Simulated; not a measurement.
**BC+ (singlet): correlated methods under varied settings**

Aim: run BC+ (singlet) at one geometry under a spread of methods and options, and see what each costs and gives.

Program: an electronic-structure code, Gaussian basis. Level of theory: the settings change from run to run. These are calculated values, not measurements.

12 further runs of the same task are left out: 2 for a known fault of the program, 2 that didn't finish, 8 set aside as unsound or not needed. Runs told in other sessions of the task aren't counted.

## Step 1: The geometry

The geometry is a PBE0/def2-TZVP stationary point (not a proven minimum) of the parent state, kept for this charge and spin.

2 atoms, charge 1, spin multiplicity 1.

Atoms are counted from 1 here; the program's logs count them from 0.

Bond lengths: B1–C2 1.489 Å.

## Step 2: NEVPT2(2,2)/cc-pVDZ

The input, in.yaml:

```yaml
crystal:
  periodic: [false, false, false]
  atoms:
    - {symbol: B, position_ang: [0.000000, 0.000000, 0.000000]}
    - {symbol: C, position_ang: [0.000000, 0.000000, 1.488912]}
basis:
  gaussian: {orbitals: cc-pVDZ}
total_charge: 1
correlation: {method: sc_nevpt2, electrons: valence, active_space: {window: {electrons: 2, orbitals: 2}, states: [{multiplicity: 1, weights: [1, 1, 1]}]}}
output: {forces: true}
```

Started as:

```sh
$ dft run in.yaml --threads 1 --pin off --events-out ev --progress --plain --max-ram 2393MiB
```

The log of the run:

```text
Functional definition: HF
  name "HF"
  cite "Fock, Z. Phys. 61, 126 (1930) doi:10.1007/BF01340294"
  parent pbe
  exchange = exact_x
  correlation = 0
493 factors; integrals over basis functions are off by at most 1.4e-7 eV
mean field evaluation 1: about -1681.3738 eV, gradient 2.0e1 eV
mean field evaluation 2: about -1681.3749 eV, gradient 2.0e1 eV
mean field evaluation 4: about -1682.8891 eV, gradient 9.5e-1 eV
mean field evaluation 8: about -1682.9144 eV, gradient 1.2e-1 eV
mean field evaluation 16: about -1683.0374 eV, gradient 2.4e-1 eV
mean field evaluation 32: about -1673.8587 eV, gradient 2.5e1 eV
mean field evaluation 64: about -1682.9626 eV, gradient 6.9e-1 eV
mean field evaluation 96: about -1682.9149 eV, gradient 2.5e-6 eV
mean field -1683.04053304 eV, -61.8505987834 hartree, gradient 3.4e-6 eV, S^2 0.000000; 12 other end points of the search recorded, 0 dependent functions left out; unrestricted orbitals would lower it
reference -1682.91491811 eV, -61.8459825200 hartree; 5, 5 occupied and 23, 23 virtual orbitals, 493 factors
state -1683.51310545 eV, -61.8679654992 hartree
state -1683.44700597 eV, -61.8655363879 hartree
state -1682.43317796 eV, -61.8282788960 hartree
state -1683.51310545 eV, -61.8679654992 hartree; corrected -1687.70082644 eV, -62.0218614070 hartree
state -1683.44700597 eV, -61.8655363879 hartree; corrected -1687.61716349 eV, -62.0187868502 hartree
state -1682.43317796 eV, -61.8282788960 hartree; corrected -1686.80926304 eV, -61.9890970564 hartree
the calculation of the forces begins
Total energy: -1687.37575099 eV, -62.0099151045 hartree
Atom 0 at     0.000000     0.000000     0.000000 Å, force    -0.000000     0.000000    -0.918221 eV/Å
Atom 1 at     0.000000     0.000000     1.488912 Å, force     0.000000    -0.000000     0.918221 eV/Å
Dipole moment:     0.000000     0.050590    -0.655602 e Å
```

Run time: 0.75 s. Hardware: 1 thread of Intel Xeon at 2.60GHz, shared host.

From the report: 4 determinants; active occupations (of the averaged states) 1.00, 1.00.

## Step 3: HF/cc-pVDZ

The input, in.yaml:

```yaml
crystal:
  periodic: [false, false, false]
  atoms:
    - {symbol: B, position_ang: [0.000000, 0.000000, 0.000000]}
    - {symbol: C, position_ang: [0.000000, 0.000000, 1.488912]}
basis:
  gaussian: {orbitals: cc-pVDZ}
total_charge: 1
magnetization: {spin_polarized: true, initial_magnetization: 0}
hamiltonian: {xc: hf}
accuracy: high
output: {forces: true, orbitals: {seedname: orbitals}}
```

Same command.

The log of the run, cut to the lines that bear on the results:

```text
Functional definition: HF
  name "HF"
  cite "Fock, Z. Phys. 61, 126 (1930) doi:10.1007/BF01340294"
  parent pbe
[...]
535 factors; integrals over basis functions are off by at most 2.7e-9 eV
[...]
mean field -1686.08119238 eV, -61.9623409532 hartree, gradient 1.1e-8 eV, S^2 1.920240; 12 other end points of the search recorded, 0 dependent functions left out
[...]
reference -1686.08119238 eV, -61.9623409532 hartree; 5, 5 occupied and 23, 23 virtual orbitals, 535 factors
Total energy: -1686.08119238 eV, -61.9623409532 hartree
Atom 0 at     0.000000     0.000000     0.000000 Å, force    -0.000000    -0.000000     1.184009 eV/Å
Atom 1 at     0.000000     0.000000     1.488912 Å, force     0.000000     0.000000    -1.184009 eV/Å
Dipole moment:    -0.000000    -0.000000    -0.253581 e Å
```

Wall time 0.81 s (1 thread of Intel Xeon at 2.60GHz, shared host).

From the report: ⟨S²⟩ of the determinant 1.920 (pure singlet: 0.00). The determinant of HF (⟨S²⟩ 1.92) is far from a pure spin state, so its energy mixes those of several spin states; that is harmless only where they are near-degenerate.

## Step 4: CCSDT(Q) on UHF/cc-pVDZ

Edit in.yaml of step 3 so:

```diff
@@ -9,4 +9,3 @@
 magnetization: {spin_polarized: true, initial_magnetization: 0}
-hamiltonian: {xc: hf}
-accuracy: high
-output: {forces: true, orbitals: {seedname: orbitals}}
+correlation: {method: ccsdt_q, electrons: outside_noble_gas}
+scf: {lower_state_search: off}
```

The command is unchanged.

The log of the run, cut to the lines that bear on the results:

```text
Functional definition: HF
  name "HF"
  cite "Fock, Z. Phys. 61, 126 (1930) doi:10.1007/BF01340294"
  parent pbe
[...]
493 factors; integrals over basis functions are off by at most 1.4e-7 eV
[...]
mean field -1682.91491811 eV, -61.8459825200 hartree, gradient 3.2e-6 eV, S^2 0.000000; 0 other end points of the search recorded, 0 dependent functions left out
2 core orbitals not correlated: weight in the atoms' cores, before any rotation towards them, 1.000 or more for the frozen orbitals, at most 0.000 for the correlated occupied ones
reference -1682.91491811 eV, -61.8459825200 hartree; 3, 3 occupied and 23, 23 virtual orbitals, 493 factors
second order -4.74865608 eV of doubles, -0.00000000 eV of singles
cycle   1  -5.03523116 eV  change   -2.9e-1 eV  update   1.6e-1
[...]
cycle  27  -6.31756654 eV  change    7.0e-7 eV  update   3.1e-7
perturbative correction -0.12198002 eV, -0.0044826832 hartree
Total energy: -1689.35446467 eV, -62.0826314912 hartree
Checks for a lower state left out: stability, starts, cluster_reference, orbital_swaps, neighbouring_geometries, increment
```

Run time: 2.9 s. Hardware: 1 thread of Intel Xeon at 2.60GHz, shared host.

From the report: ⟨S²⟩ of the determinant 0.000 (pure singlet: 0.00); correlation -6.4395 eV; T1 0.063; largest double amplitude 0.48.

## Step 5: MRCISD+Q(4,8)/cc-pVDZ

The input, in.yaml:

```yaml
crystal:
  periodic: [false, false, false]
  atoms:
    - {symbol: B, position_ang: [0.000000, 0.000000, 0.000000]}
    - {symbol: C, position_ang: [0.000000, 0.000000, 1.488912]}
basis:
  gaussian: {orbitals: cc-pVDZ, fitting: {mean_field: def2-universal-jkfit}}
total_charge: 1
correlation: {method: fic_mrcisd_q, electrons: valence, active_space: {window: {electrons: 4, orbitals: 8}}}
```

The command is unchanged.

The log of the run, cut to the lines that bear on the results:

```text
Functional definition: HF
  name "HF"
  cite "Fock, Z. Phys. 61, 126 (1930) doi:10.1007/BF01340294"
  parent pbe
[...]
150 factors; integrals over basis functions are off by at most 3.9e-2 eV
[...]
mean field -1683.04055518 eV, -61.8505995969 hartree, gradient 9.0e-7 eV, S^2 0.000000; 12 other end points of the search recorded, 0 dependent functions left out; unrestricted orbitals would lower it
reference -1682.91495217 eV, -61.8459837715 hartree; 5, 5 occupied and 23, 23 virtual orbitals, 150 factors
state -1686.92564341 eV, -61.9933739561 hartree
contracted CI cycle   1: correlation 0.00000000 eV, 0.0000000000 hartree, residual 1.17e1 eV
contracted CI cycle   2: correlation -2.27071919 eV, -0.0834473911 hartree, residual 2.23e0 eV
contracted CI cycle   3: correlation -2.35615882 eV, -0.0865872397 hartree, residual 6.17e-1 eV
contracted CI cycle   4: correlation -2.36317835 eV, -0.0868452024 hartree, residual 1.94e-1 eV
contracted CI cycle   5: correlation -2.36382355 eV, -0.0868689132 hartree, residual 6.25e-2 eV
contracted CI cycle   6: correlation -2.36388938 eV, -0.0868713325 hartree, residual 1.89e-2 eV
contracted CI cycle   7: correlation -2.36389514 eV, -0.0868715439 hartree, residual 4.69e-3 eV
contracted CI cycle   8: correlation -2.36389549 eV, -0.0868715571 hartree, residual 1.23e-3 eV
contracted CI cycle   9: correlation -2.36389552 eV, -0.0868715581 hartree, residual 3.69e-4 eV
state -1686.92564341 eV, -61.9933739561 hartree; corrected -1689.40360180 eV, -62.0844372474 hartree
Total energy: -1689.40360180 eV, -62.0844372474 hartree
```

Run time: 2.8 s. Hardware: 1 thread of Intel Xeon at 2.60GHz, shared host.

From the report: 208 determinants; active occupations 1.67, 1.11, 0.78, 0.31, 0.07, 0.05, 0.00, 0.00.

## Step 6: BCCD on RHF/def2-SVPD

The input, in.yaml:

```yaml
crystal:
  periodic: [false, false, false]
  atoms:
    - {symbol: B, position_ang: [0.000000, 0.000000, 0.000000]}
    - {symbol: C, position_ang: [0.000000, 0.000000, 1.488912]}
basis:
  gaussian: {orbitals: def2-SVPD}
total_charge: 1
magnetization: {spin_polarized: false}
correlation: {method: bccd, electrons: all, diis_vectors: 2}
scf: {omitted_lower_state_checks: [cluster_reference]}
```

The command is unchanged.

The log of the run, cut to the lines that bear on the results:

```text
Functional definition: HF
  name "HF"
  cite "Fock, Z. Phys. 61, 126 (1930) doi:10.1007/BF01340294"
  parent pbe
[...]
403 factors; integrals over basis functions are off by at most 7.2e-4 eV
[...]
mean field -1681.23207017 eV, -61.7841389986 hartree, gradient 2.2e-6 eV, S^2 0.000000; 12 other end points of the search recorded, 0 dependent functions left out; unrestricted orbitals would lower it
reference -1681.23207017 eV, -61.7841389986 hartree; 5, 5 occupied and 35, 35 virtual orbitals, 403 factors
second order -4.24547666 eV of doubles, -0.00000000 eV of singles
cycle   1  -4.92558033 eV  change   -6.8e-1 eV  update   1.3e-1
[...]
cycle  48  -5.85682025 eV  change    1.5e-6 eV  update   3.2e-6
WARN: the results are in doubt because among natural orbitals full CI differs from the method by -0.207 eV
Total energy: -1687.08889042 eV, -61.9993731729 hartree
In doubt: among natural orbitals full CI differs from the method by -0.207 eV
Checks for a lower state left out: cluster_reference
```

Wall time 1.2 s (1 thread of Intel Xeon at 2.60GHz, shared host).

From the report: correlation -5.8568 eV; largest double amplitude 0.31. Mind the lines of doubt at the end of the log.

## Step 7: BCCD on RHF/cc-pCVTZ

The input, in.yaml:

```yaml
crystal:
  periodic: [false, false, false]
  atoms:
    - {symbol: B, position_ang: [0.000000, 0.000000, 0.000000]}
    - {symbol: C, position_ang: [0.000000, 0.000000, 1.488912]}
basis:
  gaussian: {orbitals: cc-pCVTZ}
total_charge: 1
magnetization: {spin_polarized: false}
correlation: {method: bccd, electrons: outside_noble_gas}
scf: {omitted_lower_state_checks: [cluster_reference]}
```

Launched as before.

The log of the run, cut to the lines that bear on the results:

```text
Functional definition: HF
  name "HF"
  cite "Fock, Z. Phys. 61, 126 (1930) doi:10.1007/BF01340294"
  parent pbe
[...]
543 factors; integrals over basis functions are off by at most 1.1e-3 eV
[...]
mean field -1683.31559961 eV, -61.8607072935 hartree, gradient 2.3e-6 eV, S^2 0.000000; 12 other end points of the search recorded, 0 dependent functions left out; unrestricted orbitals would lower it
2 core orbitals not correlated: weight in the atoms' cores, before any rotation towards them, 1.000 or more for the frozen orbitals, at most 0.000 for the correlated occupied ones
reference -1683.31559961 eV, -61.8607072935 hartree; 3, 3 occupied and 81, 81 virtual orbitals, 543 factors
second order -4.76081671 eV of doubles, -0.00000000 eV of singles
cycle   1  -5.34860458 eV  change   -5.9e-1 eV  update   1.3e-1
[...]
cycle  32  -6.21250237 eV  change    8.4e-7 eV  update   1.2e-6
WARN: the results are in doubt because among natural orbitals full CI differs from the method by -0.286 eV
Total energy: -1689.52810198 eV, -62.0890125445 hartree
In doubt: among natural orbitals full CI differs from the method by -0.286 eV
Checks for a lower state left out: cluster_reference
```

It took 3.5 s on 1 thread of Intel Xeon at 2.60GHz, shared host; peak memory 0.25 GiB.

From the report: correlation -6.2125 eV; largest double amplitude 0.28. The program marks this result as in doubt; its last lines say why.

## Step 8: MRCISD+Q(10,7)/STO-3G

The input, in.yaml:

```yaml
crystal:
  periodic: [false, false, false]
  atoms:
    - {symbol: B, position_ang: [0.000000, 0.000000, 0.000000]}
    - {symbol: C, position_ang: [0.000000, 0.000000, 1.488912]}
basis:
  gaussian: {orbitals: STO-3G, fitting: {mean_field: def2-universal-jkfit}}
total_charge: 1
correlation: {method: fic_mrcisd_q, electrons: all, active_space: {window: {electrons: 10, orbitals: 7}}}
accuracy: high
```

The command is unchanged.

The log of the run, cut to the lines that bear on the results:

```text
Functional definition: HF
  name "HF"
  cite "Fock, Z. Phys. 61, 126 (1930) doi:10.1007/BF01340294"
  parent pbe
[...]
150 factors; integrals over basis functions are off by at most 3.8e-3 eV
[...]
mean field -1662.11160046 eV, -61.0814746971 hartree, gradient 9.1e-9 eV, S^2 0.000000; 10 other end points of the search recorded, 0 dependent functions left out; unrestricted orbitals would lower it
reference -1662.11149566 eV, -61.0814708458 hartree; 5, 5 occupied and 5, 5 virtual orbitals, 150 factors
state -1666.14251648 eV, -61.2296081286 hartree
contracted CI cycle   1: correlation 0.00000000 eV, 0.0000000000 hartree, residual 6.59e0 eV
contracted CI cycle   2: correlation -0.96120330 eV, -0.0353235698 hartree, residual 2.05e0 eV
contracted CI cycle   3: correlation -1.08364171 eV, -0.0398230984 hartree, residual 8.09e-1 eV
[...]
contracted CI cycle  18: correlation -1.12945569 eV, -0.0415067311 hartree, residual 2.51e-4 eV
contracted CI cycle  19: correlation -1.12945569 eV, -0.0415067311 hartree, residual 2.47e-4 eV
contracted CI cycle  20: correlation -1.12945569 eV, -0.0415067312 hartree, residual 1.84e-4 eV
contracted CI cycle  21: correlation -1.12945569 eV, -0.0415067312 hartree, residual 1.39e-4 eV
contracted CI cycle  22: correlation -1.12945570 eV, -0.0415067312 hartree, residual 6.05e-5 eV
contracted CI cycle  23: correlation -1.12945570 eV, -0.0415067312 hartree, residual 2.01e-5 eV
contracted CI cycle  24: correlation -1.12945570 eV, -0.0415067312 hartree, residual 6.26e-6 eV
contracted CI cycle  25: correlation -1.12945570 eV, -0.0415067312 hartree, residual 2.23e-6 eV
contracted CI cycle  26: correlation -1.12945570 eV, -0.0415067312 hartree, residual 7.37e-7 eV
state -1666.14251648 eV, -61.2296081286 hartree; corrected -1667.35326194 eV, -61.2741022036 hartree
Total energy: -1667.35326194 eV, -61.2741022036 hartree
```

Wall time 1.3 s (1 thread of Intel Xeon at 2.60GHz, shared host).

From the report: 221 determinants; active occupations 2.00, 2.00, 2.00, 1.83, 1.64, 0.36, 0.17.

## Step 9: BCCD on UHF/6-31++G**

The input, in.yaml:

```yaml
crystal:
  periodic: [false, false, false]
  atoms:
    - {symbol: B, position_ang: [0.000000, 0.000000, 0.000000]}
    - {symbol: C, position_ang: [0.000000, 0.000000, 1.488912]}
basis:
  gaussian: {orbitals: "6-31++G**"}
total_charge: 1
magnetization: {spin_polarized: true, initial_magnetization: 0}
correlation: {method: bccd, electrons: outside_noble_gas}
```

Same command.

The log of the run, cut to the lines that bear on the results:

```text
Functional definition: HF
  name "HF"
  cite "Fock, Z. Phys. 61, 126 (1930) doi:10.1007/BF01340294"
  parent pbe
[...]
334 factors; integrals over basis functions are off by at most 7.6e-4 eV
[...]
mean field -1685.95504950 eV, -61.9577052879 hartree, gradient 2.0e-6 eV, S^2 1.807158; 25 other end points of the search recorded, 0 dependent functions left out
determinant -1685.95504950 eV, -61.9577052879 hartree, with singles and doubles -1689.28030363 eV, -62.0799061229 hartree
determinant -1685.95040667 eV, -61.9575346668 hartree, with singles and doubles -1689.38988002 eV, -62.0839329810 hartree
determinant -1685.94289498 eV, -61.9572586176 hartree, with singles and doubles -1689.36449511 eV, -62.0830001030 hartree
determinant -1685.21239987 eV, -61.9304134171 hartree, with singles and doubles -1688.88271962 eV, -62.0652951804 hartree
[...]
determinant -1685.94289498 eV, -61.9572586176 hartree, with singles and doubles -1689.47236278 eV, -62.0869641666 hartree
determinant -1685.21239987 eV, -61.9304134171 hartree, with singles and doubles -1688.90319919 eV, -62.0660477906 hartree
determinant -1683.97378447 eV, -61.8848951409 hartree, with singles and doubles -1689.38877212 eV, -62.0838922664 hartree
[...]
2 core orbitals not correlated: weight in the atoms' cores, before any rotation towards them, 1.000 or more for the frozen orbitals, at most 0.000 for the correlated occupied ones
reference -1685.95040667 eV, -61.9575346668 hartree; 3, 3 occupied and 33, 33 virtual orbitals, 334 factors
second order -2.38536491 eV of doubles, -0.00000000 eV of singles
cycle   1  -3.55116221 eV  change   -1.2e-2 eV  update   3.7e-2
[...]
cycle  22  -3.49447338 eV  change   -1.5e-6 eV  update   5.8e-6
WARN: the results are in doubt because among natural orbitals full CI differs from the method by +0.552 eV
Total energy: -1689.44488005 eV, -62.0859541950 hartree
In doubt: among natural orbitals full CI differs from the method by +0.552 eV
```

Wall time 7 s (1 thread of Intel Xeon at 2.60GHz, shared host).

From the report: ⟨S²⟩ of the determinant 1.918 (pure singlet: 0.00); correlation -3.4945 eV; largest double amplitude 0.19. The determinant of BCCD (⟨S²⟩ 1.92) is far from a pure spin state, so its energy mixes those of several spin states; that is harmless only where they are near-degenerate. The program marks this result as in doubt; its last lines say why.

## Step 10: CASCI(2,5)/STO-3G

The input, in.yaml:

```yaml
crystal:
  periodic: [false, false, false]
  atoms:
    - {symbol: B, position_ang: [0.000000, 0.000000, 0.000000]}
    - {symbol: C, position_ang: [0.000000, 0.000000, 1.488912]}
basis:
  gaussian: {orbitals: STO-3G}
total_charge: 1
correlation: {active_space: {window: {electrons: 2, orbitals: 5}, fixed_orbitals: true, states: [{multiplicity: 1, weights: [0.5, 1, 1]}]}}
output: {forces: true}
```

The command is unchanged.

The log of the run, cut to the lines that bear on the results:

```text
Functional definition: HF
  name "HF"
  cite "Fock, Z. Phys. 61, 126 (1930) doi:10.1007/BF01340294"
  parent pbe
[...]
149 factors; integrals over basis functions are off by at most 3.6e-8 eV
[...]
mean field -1662.10431243 eV, -61.0812068669 hartree, gradient 8.4e-8 eV, S^2 0.000000; 10 other end points of the search recorded, 0 dependent functions left out
reference -1662.10431243 eV, -61.0812068669 hartree; 5, 5 occupied and 5, 5 virtual orbitals, 149 factors
state -1663.62245017 eV, -61.1369974000 hartree
state -1663.61541315 eV, -61.1367387943 hartree
state -1663.31785852 eV, -61.1258038633 hartree
[...]
Total energy: -1663.49779870 eV, -61.1324165430 hartree
Atom 0 at     0.000000     0.000000     0.000000 Å, force    -0.000000    -0.000000    -5.900565 eV/Å
Atom 1 at     0.000000     0.000000     1.488912 Å, force     0.000000     0.000000     5.900565 eV/Å
Dipole moment:     1.040879     0.000000    -0.544888 e Å
```

It took 0.15 s on 1 thread of Intel Xeon at 2.60GHz, shared host.

From the report: 13 determinants; active occupations (of the averaged states) 0.89, 0.66, 0.35, 0.05, 0.05.

## Step 11: All runs side by side

Where basis and cores are those of an earlier FCI/cc-pVDZ run (-1689.3994 eV), and the records show the same count of frozen orbitals and kind of state, the miss against it is given; a blank cell means that this couldn't be shown. † marks a result that the program doubts.

```
                                       level         correlated  functions  energy (eV)  from FCI (meV)    time
NEVPT2(2,2)/cc-pVDZ (mean of several states)            valence         28   -1687.3758                  0.75 s
                                  HF/cc-pVDZ                            28   -1686.0812          3318.2  0.81 s
                     CCSDT(Q) on UHF/cc-pVDZ  outside noble gas         28   -1689.3545            44.9   2.9 s
                       MRCISD+Q(4,8)/cc-pVDZ            valence         28   -1689.4036                   2.8 s
                     BCCD on RHF/def2-SVPD †                all         40   -1687.0889                   1.2 s
                      BCCD on RHF/cc-pCVTZ †  outside noble gas         86   -1689.5281                   3.5 s
                       MRCISD+Q(10,7)/STO-3G                all         10   -1667.3533                   1.3 s
                     BCCD on UHF/6-31++G** †  outside noble gas         38   -1689.4449                     7 s
  CASCI(2,5)/STO-3G (mean of several states)                            10   -1663.4978                  0.15 s
```

## Step 12: Outcome

| quantity | value |
| --- | --- |
| runs | 9 |
| quickest | CASCI(2,5)/STO-3G (mean of several states), 0.15 s |
| slowest | BCCD on UHF/6-31++G** †, 7 s |

What this shows: Total energies in different bases, with other cores or another treatment of relativity can't be set against each other. BCCD on UHF/6-31++G** † took 47 times as long as CASCI(2,5)/STO-3G (mean of several states); the jobs differ in more than the method. Hartree-Fock, CASSCF and CASCI lack dynamic correlation by design.
